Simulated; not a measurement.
# Si₂ (triplet): the correlation ladder at distance Si1–Si2 = 6.168 Å, 6-31G, part 2 of 3

Gaussian basis; 6-31G, core rule «outside noble gas», up to 10 orbitals frozen. Earlier steps stand in the parts before.

## (10) CCSDTQ on ROHF

in.yaml reads:

```yaml
crystal:
  periodic: [false, false, false]
  atoms:
    - {symbol: Si, position_ang: [0.000000, 0.000000, 0.000000]}
    - {symbol: Si, position_ang: [0.000000, 0.000000, 6.168000]}
basis:
  gaussian: {orbitals: 6-31G}
magnetization: {spin_polarized: false, initial_magnetization: 2}
correlation: {method: ccsdtq, electrons: outside_noble_gas}
```

The run is started by

```
> dft run in.yaml --threads 1 --pin off --events-out ev --progress --plain --max-ram 2393MiB
```

Log (excerpt; [...] marks lines left out):

```text
Functional definition: HF
  name "HF"
  cite "Fock, Z. Phys. 61, 126 (1930) doi:10.1007/BF01340294"
  parent pbe
[...]
476 factors; integrals over basis functions are off by at most 2.9e-8 eV
[...]
mean field -15717.25531962 eV, -577.5984794578 hartree, gradient 6.0e-9 eV, S^2 2.000000; 39 other end points of the search recorded, 0 dependent functions left out
[...]
determinant -15717.25531962 eV, -577.5984794578 hartree, with singles and doubles -15719.02383090 eV, -577.6634710485 hartree
[...]
reference -15715.12802603 eV, -577.5203028601 hartree; 5, 3 occupied and 11, 13 virtual orbitals, 476 factors
second order -3.19097223 eV of doubles, -0.00114277 eV of singles
cycle   1  -4.89673044 eV  change    1.8e-6 eV  update   6.3e-2
[...]
the amplitudes didn't converge, or were refused; trying again from first-order amplitudes
[...]
cycle  88  -5.00353271 eV  change    7.2e-8 eV  update   3.1e-7
WARN: these amplitudes may be one of several solutions (largest doubles amplitude 0.95, level shift 6.95 eV)
Total energy: -15720.13155873 eV, -577.7041792955 hartree
```

Wall time 3.5 min (1 thread of Arm Neoverse V1, shared host); peak memory 0.27 GiB.

From the report: correlation -5.0035 eV; T1 0.036; largest double amplitude 0.95. The report flags that the cluster equations may have other roots.

## (11) CCSDTQ on UHF

Edit in.yaml of step 10 so:

```diff
@@ -7,3 +7,3 @@
   gaussian: {orbitals: 6-31G}
-magnetization: {spin_polarized: false, initial_magnetization: 2}
+magnetization: {spin_polarized: true, initial_magnetization: 2}
 correlation: {method: ccsdtq, electrons: outside_noble_gas}
```

Launched as before.

Log:

```text
Functional definition: HF
  name "HF"
  cite "Fock, Z. Phys. 61, 126 (1930) doi:10.1007/BF01340294"
  parent pbe
  exchange = exact_x
  correlation = 0
476 factors; integrals over basis functions are off by at most 2.9e-8 eV
mean field evaluation 1: about -15712.2638 eV, gradient 1.8e0 eV
mean field evaluation 2: about -15712.2642 eV, gradient 1.8e0 eV
mean field evaluation 4: about -15712.3296 eV, gradient 1.7e-1 eV
mean field evaluation 8: about -15712.3303 eV, gradient 1.2e-2 eV
mean field evaluation 16: about -15718.2959 eV, gradient 6.1e-1 eV
mean field evaluation 32: about -15718.3076 eV, gradient 9.3e-5 eV
mean field evaluation 64: about -15712.3178 eV, gradient 6.5e-1 eV
mean field evaluation 96: about -15718.3076 eV, gradient 2.6e-3 eV
mean field evaluation 128: about -15717.8687 eV, gradient 3.2e0 eV
mean field evaluation 160: about -15715.4630 eV, gradient 3.9e-6 eV
mean field evaluation 192: about -15715.4356 eV, gradient 3.2e-1 eV
mean field evaluation 224: about -15718.3073 eV, gradient 3.0e-4 eV
mean field evaluation 256: about -15715.9346 eV, gradient 3.0e0 eV
mean field evaluation 288: about -15718.3078 eV, gradient 2.5e-2 eV
mean field evaluation 320: about -15718.3079 eV, gradient 1.7e-3 eV
mean field evaluation 352: about -15718.3049 eV, gradient 3.3e-2 eV
mean field evaluation 384: about -15718.2879 eV, gradient 5.3e-1 eV
mean field evaluation 416: about -15718.2994 eV, gradient 9.6e-5 eV
mean field evaluation 448: about -15718.3034 eV, gradient 4.1e-2 eV
mean field evaluation 480: about -15715.1946 eV, gradient 1.4e-1 eV
mean field evaluation 512: about -15718.3077 eV, gradient 3.4e-2 eV
mean field evaluation 544: about -15718.2945 eV, gradient 5.9e-1 eV
mean field evaluation 576: about -15718.3080 eV, gradient 6.6e-5 eV
mean field evaluation 608: about -15718.2963 eV, gradient 3.7e-3 eV
mean field evaluation 640: about -15718.3080 eV, gradient 9.0e-3 eV
mean field evaluation 672: about -15718.3011 eV, gradient 2.9e-2 eV
mean field evaluation 704: about -15718.2999 eV, gradient 1.7e-2 eV
mean field evaluation 736: about -15718.2882 eV, gradient 6.5e-1 eV
mean field evaluation 768: about -15718.2923 eV, gradient 1.1e-2 eV
mean field evaluation 800: about -15718.3055 eV, gradient 1.8e-1 eV
mean field evaluation 832: about -15718.3073 eV, gradient 5.7e-2 eV
mean field evaluation 864: about -15718.3018 eV, gradient 2.3e-4 eV
mean field evaluation 896: about -15718.2928 eV, gradient 1.3e-1 eV
mean field evaluation 928: about -15717.2401 eV, gradient 3.3e-2 eV
mean field evaluation 960: about -15717.2221 eV, gradient 3.9e-4 eV
mean field evaluation 992: about -15715.4534 eV, gradient 5.9e-2 eV
mean field evaluation 1024: about -15715.4108 eV, gradient 1.1e0 eV
mean field evaluation 1056: about -15715.2716 eV, gradient 3.1e-4 eV
mean field evaluation 1088: about -15715.2436 eV, gradient 3.1e-4 eV
mean field evaluation 1120: about -15715.2191 eV, gradient 1.3e-2 eV
mean field evaluation 1152: about -15715.1936 eV, gradient 2.1e-1 eV
mean field evaluation 1184: about -15714.1943 eV, gradient 1.2e0 eV
mean field evaluation 1216: about -15717.2221 eV, gradient 2.1e-3 eV
mean field evaluation 1248: about -15715.4556 eV, gradient 4.1e-1 eV
mean field evaluation 1280: about -15715.4346 eV, gradient 1.8e-3 eV
mean field evaluation 1312: about -15715.1280 eV, gradient 4.3e-4 eV
mean field evaluation 1344: about -15715.4657 eV, gradient 1.9e-2 eV
mean field evaluation 1376: about -15715.1928 eV, gradient 1.2e-4 eV
mean field evaluation 1408: about -15714.8760 eV, gradient 2.2e-2 eV
mean field evaluation 1440: about -15714.7901 eV, gradient 5.4e-4 eV
mean field evaluation 1472: about -15714.7278 eV, gradient 6.1e-2 eV
mean field evaluation 1504: about -15714.1798 eV, gradient 1.5e-3 eV
mean field evaluation 1536: about -15715.7145 eV, gradient 1.7e0 eV
mean field evaluation 1568: about -15715.4788 eV, gradient 4.5e-4 eV
mean field evaluation 1600: about -15715.1280 eV, gradient 2.7e-3 eV
mean field evaluation 1632: about -15715.2716 eV, gradient 1.3e-2 eV
mean field evaluation 1664: about -15714.9056 eV, gradient 2.5e-2 eV
mean field evaluation 1696: about -15715.2504 eV, gradient 1.2e0 eV
mean field evaluation 1728: about -15714.7901 eV, gradient 3.5e-3 eV
mean field evaluation 1760: about -15715.4547 eV, gradient 1.8e-1 eV
mean field evaluation 1792: about -15711.1948 eV, gradient 8.0e0 eV
mean field evaluation 1824: about -15714.1234 eV, gradient 2.7e-4 eV
mean field evaluation 1856: about -15716.8642 eV, gradient 3.9e0 eV
mean field evaluation 1888: about -15715.7224 eV, gradient 2.7e-3 eV
mean field evaluation 1920: about -15715.4158 eV, gradient 8.1e-1 eV
mean field evaluation 1952: about -15715.1260 eV, gradient 2.5e-1 eV
mean field evaluation 1984: about -15715.2022 eV, gradient 2.5e-4 eV
mean field evaluation 2016: about -15715.1956 eV, gradient 4.8e-2 eV
mean field evaluation 2048: about -15715.2318 eV, gradient 9.7e-4 eV
mean field evaluation 2080: about -15714.7280 eV, gradient 7.8e-3 eV
mean field evaluation 2112: about -15714.7263 eV, gradient 1.9e-1 eV
mean field evaluation 2144: about -15714.1234 eV, gradient 2.0e-4 eV
mean field evaluation 2176: about -15715.7608 eV, gradient 1.0e0 eV
mean field evaluation 2208: about -15715.4354 eV, gradient 8.0e-1 eV
mean field evaluation 2240: about -15715.1280 eV, gradient 4.6e-4 eV
mean field evaluation 2272: about -15715.2716 eV, gradient 1.7e-3 eV
mean field evaluation 2304: about -15714.9056 eV, gradient 5.9e-3 eV
mean field evaluation 2336: about -15715.2714 eV, gradient 3.7e-1 eV
mean field evaluation 2368: about -15714.7280 eV, gradient 9.6e-4 eV
mean field evaluation 2400: about -15714.7277 eV, gradient 7.0e-2 eV
mean field evaluation 2432: about -15718.3074 eV, gradient 2.6e-3 eV
mean field evaluation 2464: about -15718.2943 eV, gradient 2.6e-2 eV
mean field evaluation 2496: about -15718.3073 eV, gradient 3.1e-4 eV
mean field evaluation 2528: about -15718.3085 eV, gradient 4.2e-2 eV
mean field evaluation 2560: about -15718.3018 eV, gradient 4.4e-3 eV
mean field evaluation 2592: about -15718.3076 eV, gradient 1.1e-3 eV
mean field evaluation 2624: about -15718.1693 eV, gradient 2.3e0 eV
mean field evaluation 2656: about -15717.2401 eV, gradient 3.6e-3 eV
mean field evaluation 2688: about -15718.3073 eV, gradient 1.7e-2 eV
mean field evaluation 2720: about -15718.2923 eV, gradient 1.2e-3 eV
mean field evaluation 2752: about -15718.1719 eV, gradient 2.5e0 eV
mean field evaluation 2784: about -15718.3073 eV, gradient 1.2e-2 eV
mean field evaluation 2816: about -15718.3011 eV, gradient 1.4e-2 eV
mean field evaluation 2848: about -15718.2985 eV, gradient 1.8e-1 eV
mean field evaluation 2880: about -15718.3001 eV, gradient 5.7e-2 eV
mean field evaluation 2912: about -15718.2923 eV, gradient 6.4e-4 eV
mean field evaluation 2944: about -15717.2401 eV, gradient 9.2e-4 eV
mean field evaluation 2976: about -15718.2975 eV, gradient 2.9e-2 eV
mean field evaluation 3008: about -15718.3074 eV, gradient 2.3e-2 eV
mean field evaluation 3040: about -15718.2019 eV, gradient 2.2e0 eV
mean field evaluation 3072: about -15718.3076 eV, gradient 4.0e-4 eV
mean field evaluation 3104: about -15718.2958 eV, gradient 2.3e-1 eV
mean field evaluation 3136: about -15718.3080 eV, gradient 7.9e-4 eV
mean field evaluation 3168: about -15718.2946 eV, gradient 3.7e-2 eV
mean field evaluation 3200: about -15718.2975 eV, gradient 1.9e-3 eV
mean field evaluation 3232: about -15717.2231 eV, gradient 3.4e-3 eV
mean field evaluation 3264: about -15717.2392 eV, gradient 2.9e-2 eV
mean field evaluation 3296: about -15715.2018 eV, gradient 1.9e-2 eV
mean field -15718.30796027 eV, -577.6371632882 hartree, gradient 3.2e-11 eV, S^2 3.000005; 62 other end points of the search recorded, 0 dependent functions left out
determinant -15718.30796027 eV, -577.6371632882 hartree, with singles and doubles -15720.03587491 eV, -577.7006629799 hartree
determinant -15718.30759555 eV, -577.6371498850 hartree, with singles and doubles -15720.03540212 eV, -577.7006456054 hartree
determinant -15718.30736675 eV, -577.6371414767 hartree, with singles and doubles -15720.03674786 eV, -577.7006950604 hartree
determinant -15718.30732785 eV, -577.6371400471 hartree, with singles and doubles -15720.03668570 eV, -577.7006927759 hartree
determinant -15718.30182325 eV, -577.6369377569 hartree, with singles and doubles -15720.03036586 eV, -577.7004605260 hartree
determinant -15718.30156664 eV, -577.6369283265 hartree, with singles and doubles -15720.03038354 eV, -577.7004611756 hartree
determinant -15718.30016153 eV, -577.6368766898 hartree, with singles and doubles -15720.02949537 eV, -577.7004285362 hartree
determinant -15718.29994826 eV, -577.6368688521 hartree, with singles and doubles -15720.02919085 eV, -577.7004173453 hartree
determinant -15718.29939066 eV, -577.6368483606 hartree, with singles and doubles -15720.02829967 eV, -577.7003845951 hartree
determinant -15718.29754946 eV, -577.6367806980 hartree, with singles and doubles -15720.02746820 eV, -577.7003540390 hartree
determinant -15718.29226671 eV, -577.6365865604 hartree, with singles and doubles -15720.02187448 eV, -577.7001484735 hartree
determinant -15717.25559032 eV, -577.5984894060 hartree, with singles and doubles -15719.02406497 eV, -577.6634796505 hartree
determinant -15717.24011084 eV, -577.5979205454 hartree, with singles and doubles -15718.99182596 eV, -577.6622948887 hartree
determinant -15717.23511628 eV, -577.5977369985 hartree, with singles and doubles -15718.98727939 eV, -577.6621278053 hartree
determinant -15717.22305164 eV, -577.5972936314 hartree, with singles and doubles -15718.97922360 eV, -577.6618317607 hartree
determinant -15717.22206238 eV, -577.5972572768 hartree, with singles and doubles -15718.97630575 eV, -577.6617245316 hartree
determinant -15715.75726696 eV, -577.5434270378 hartree, with singles and doubles -15718.63399829 eV, -577.6491449645 hartree
determinant -15715.72244446 eV, -577.5421473348 hartree, with singles and doubles -15718.60249500 eV, -577.6479872399 hartree
determinant -15715.47876994 eV, -577.5331924612 hartree, with singles and doubles -15718.62749517 eV, -577.6489059792 hartree
determinant -15715.46296442 eV, -577.5326116190 hartree, with singles and doubles -15718.64509870 eV, -577.6495528971 hartree
determinant -15715.45358000 eV, -577.5322667480 hartree, with singles and doubles -15718.60882404 eV, -577.6482198278 hartree
determinant -15715.43457810 eV, -577.5315684411 hartree, with singles and doubles -15718.62501681 eV, -577.6488149009 hartree
determinant -15715.29874644 eV, -577.5265767196 hartree, with singles and doubles -15718.59627029 eV, -577.6477584858 hartree
determinant -15715.27160051 eV, -577.5255791251 hartree, with singles and doubles -15718.57696761 eV, -577.6470491254 hartree
determinant -15715.27089356 eV, -577.5255531450 hartree, with singles and doubles -15718.58482123 eV, -577.6473377408 hartree
determinant -15715.24363774 eV, -577.5245515123 hartree, with singles and doubles -15718.56555095 eV, -577.6466295709 hartree
determinant -15715.23175697 eV, -577.5241149019 hartree, with singles and doubles -15718.55055660 eV, -577.6460785389 hartree
determinant -15715.21914217 eV, -577.5236513165 hartree, with singles and doubles -15718.52665881 eV, -577.6452003113 hartree
determinant -15715.20224910 eV, -577.5230305077 hartree, with singles and doubles -15718.53070704 eV, -577.6453490810 hartree
determinant -15715.19283794 eV, -577.5226846539 hartree, with singles and doubles -15718.50821127 eV, -577.6445223768 hartree
determinant -15715.12803835 eV, -577.5203033130 hartree, with singles and doubles -15718.87089632 eV, -577.6578508062 hartree
determinant -15714.90558450 eV, -577.5121282847 hartree, with singles and doubles -15718.71899522 eV, -577.6522685440 hartree
determinant -15714.87597434 eV, -577.5110401314 hartree, with singles and doubles -15718.74270736 eV, -577.6531399491 hartree
determinant -15712.33033489 eV, -577.4174896073 hartree, with singles and doubles -15717.42705799 eV, -577.6047907263 hartree
determinant -15718.30796027 eV, -577.6371632882 hartree, with singles and doubles -15720.03656304 eV, -577.7006882681 hartree
determinant -15718.30759555 eV, -577.6371498850 hartree, with singles and doubles -15720.03643638 eV, -577.7006836136 hartree
determinant -15718.30736675 eV, -577.6371414767 hartree, with singles and doubles -15720.03692151 eV, -577.7007014418 hartree
determinant -15718.30732785 eV, -577.6371400471 hartree, with singles and doubles -15720.03691196 eV, -577.7007010908 hartree
determinant -15718.30182325 eV, -577.6369377569 hartree, with singles and doubles -15720.03030979 eV, -577.7004584654 hartree
determinant -15718.30156664 eV, -577.6369283265 hartree, with singles and doubles -15720.03023838 eV, -577.7004558412 hartree
determinant -15718.30016153 eV, -577.6368766898 hartree, with singles and doubles -15720.02978833 eV, -577.7004393022 hartree
determinant -15718.29994826 eV, -577.6368688521 hartree, with singles and doubles -15720.02968957 eV, -577.7004356727 hartree
determinant -15718.29939066 eV, -577.6368483606 hartree, with singles and doubles -15720.02796626 eV, -577.7003723422 hartree
determinant -15718.29754946 eV, -577.6367806980 hartree, with singles and doubles -15720.02733626 eV, -577.7003491901 hartree
determinant -15718.29226671 eV, -577.6365865604 hartree, with singles and doubles -15720.02166809 eV, -577.7001408890 hartree
10 core orbitals not correlated: weight in the atoms' cores, before any rotation towards them, 1.000 or more for the frozen orbitals, at most 0.000 for the correlated occupied ones
[... 1 line left out ...]
second order -0.82510943 eV of doubles, -0.00000000 eV of singles
[... 327 lines left out ...]
the amplitudes didn't converge, or were refused; trying again from the screening CCSD amplitudes
[... 322 lines left out ...]
Error: not converged in 300 cycles: update norm 1.993e-2, energy change 6.503e-7 eV, smallest ratio of the change in the update to the step in singles and doubles: 7.2e-5
```

It took 4.9 min on 1 thread of Arm Neoverse V1, shared host.

The run did not converge; it gives no energy for the table.

## (12) CASSCF and MRCISD+Q, 4 electrons in 4 orbitals

in.yaml reads:

```yaml
crystal:
  periodic: [false, false, false]
  atoms:
    - {symbol: Si, position_ang: [0.000000, 0.000000, 0.000000]}
    - {symbol: Si, position_ang: [0.000000, 0.000000, 6.168000]}
basis:
  gaussian: {orbitals: 6-31G}
magnetization: {spin_polarized: false, initial_magnetization: 2}
correlation: {method: fic_mrcisd_q, electrons: outside_noble_gas, active_space: {window: {electrons: 4, orbitals: 4}}}
```

Launched as before.

Log (excerpt; [...] marks lines left out):

```text
Functional definition: HF
  name "HF"
  cite "Fock, Z. Phys. 61, 126 (1930) doi:10.1007/BF01340294"
  parent pbe
[...]
280 factors; integrals over basis functions are off by at most 3.0e-4 eV
[...]
mean field -15717.25530837 eV, -577.5984790442 hartree, gradient 1.2e-6 eV, S^2 2.000000; 30 other end points of the search recorded, 0 dependent functions left out
[...]
contracted CI cycle   7: correlation -1.24159773 eV, -0.0456278751 hartree, residual 5.95e-3 eV
contracted CI cycle   8: correlation -1.24160111 eV, -0.0456279991 hartree, residual 3.75e-3 eV
contracted CI cycle   9: correlation -1.24160187 eV, -0.0456280272 hartree, residual 1.61e-3 eV
contracted CI cycle  10: correlation -1.24160201 eV, -0.0456280324 hartree, residual 6.63e-4 eV
state -15718.84928358 eV, -577.6570565529 hartree; corrected -15720.15811269 eV, -577.7051551355 hartree
Total energy: -15720.15811269 eV, -577.7051551355 hartree
```

Run time: 6 s. Hardware: 1 thread of Arm Neoverse V1, shared host.

From the report: 20 determinants; active occupations 1.00, 1.00, 1.00, 1.00.

## (13) CASSCF and NEVPT2, 4 electrons in 4 orbitals

Edit in.yaml of step 12 so:

```diff
@@ -8,2 +8,2 @@
 magnetization: {spin_polarized: false, initial_magnetization: 2}
-correlation: {method: fic_mrcisd_q, electrons: outside_noble_gas, active_space: {window: {electrons: 4, orbitals: 4}}}
+correlation: {method: sc_nevpt2, electrons: outside_noble_gas, active_space: {window: {electrons: 4, orbitals: 4}}}
```

Launched as before.

Log (excerpt; [...] marks lines left out):

```text
Functional definition: HF
  name "HF"
  cite "Fock, Z. Phys. 61, 126 (1930) doi:10.1007/BF01340294"
  parent pbe
[...]
280 factors; integrals over basis functions are off by at most 3.0e-4 eV
[...]
mean field -15717.25530837 eV, -577.5984790442 hartree, gradient 1.2e-6 eV, S^2 2.000000; 30 other end points of the search recorded, 0 dependent functions left out
reference -15715.12574915 eV, -577.5202191863 hartree; 15, 13 occupied and 11, 13 virtual orbitals, 280 factors
state -15718.84928358 eV, -577.6570565529 hartree
state -15718.84928358 eV, -577.6570565529 hartree; corrected -15719.63026922 eV, -577.6857572459 hartree
Total energy: -15719.63026922 eV, -577.6857572459 hartree
```

It took 6 s on 1 thread of Arm Neoverse V1, shared host.

From the report: 20 determinants; active occupations 1.00, 1.00, 1.00, 1.00.

## (14) CASSCF and MRCISD+Q, 8 electrons in 8 orbitals

in.yaml reads:

```yaml
crystal:
  periodic: [false, false, false]
  atoms:
    - {symbol: Si, position_ang: [0.000000, 0.000000, 0.000000]}
    - {symbol: Si, position_ang: [0.000000, 0.000000, 6.168000]}
basis:
  gaussian: {orbitals: 6-31G}
magnetization: {spin_polarized: false, initial_magnetization: 2}
correlation: {method: fic_mrcisd_q, electrons: outside_noble_gas, active_space: {window: {electrons: 8, orbitals: 8}, shells: [{species: Si, l: s, shell: 3}, {species: Si, l: p, shell: 3}]}}
```

The command is unchanged.

Log (excerpt; [...] marks lines left out):

```text
Functional definition: HF
  name "HF"
  cite "Fock, Z. Phys. 61, 126 (1930) doi:10.1007/BF01340294"
  parent pbe
[...]
476 factors; integrals over basis functions are off by at most 2.9e-8 eV
[...]
mean field -15717.25531962 eV, -577.5984794578 hartree, gradient 1.2e-6 eV, S^2 2.000000; 31 other end points of the search recorded, 0 dependent functions left out
[...]
contracted CI cycle   4: correlation -0.56266715 eV, -0.0206776364 hartree, residual 1.12e-2 eV
contracted CI cycle   5: correlation -0.56267159 eV, -0.0206777994 hartree, residual 2.74e-3 eV
contracted CI cycle   6: correlation -0.56267185 eV, -0.0206778092 hartree, residual 6.85e-4 eV
state -15719.56391029 eV, -577.6833186000 hartree; corrected -15720.13776526 eV, -577.7044073811 hartree
Total energy: -15720.13776526 eV, -577.7044073811 hartree
Checks for a lower state left out: starts, orbital_swaps
```

Run time: 4.9 s. Hardware: 1 thread of Arm Neoverse V1, shared host.

From the report: 1,216 determinants; active occupations 1.96, 1.96, 1.00, 1.00, 1.00, 1.00, 0.04, 0.04.

(Part 2 of 3 ends here.)
